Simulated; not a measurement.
With DFT-PBE+D3(BJ) with PAW potentials, Cu in the fcc (Cu type) structure (Fm-3m) relaxes to a = 3.563 Å. Cu has 12 nearest neighbours from 2.52 Å (cuboctahedral).

Electronic character: metallic (no gap).

Measured, for comparison: a (Å) 3.595 [static lattice; 0 K; as given in Gábor I. Csonka, John P. Perdew, Adrienn Ruzsinszky et al., Physical Review B (2009), arXiv:0903.4037] against 3.563. The calculation is for a static lattice.

The cell was relaxed with PBE+D3(BJ) under the symmetry of its start. The run is not spin-polarised. The pairwise dispersion correction was not fitted to metals.

Potentials: the earlier of the program's two PAW sets.
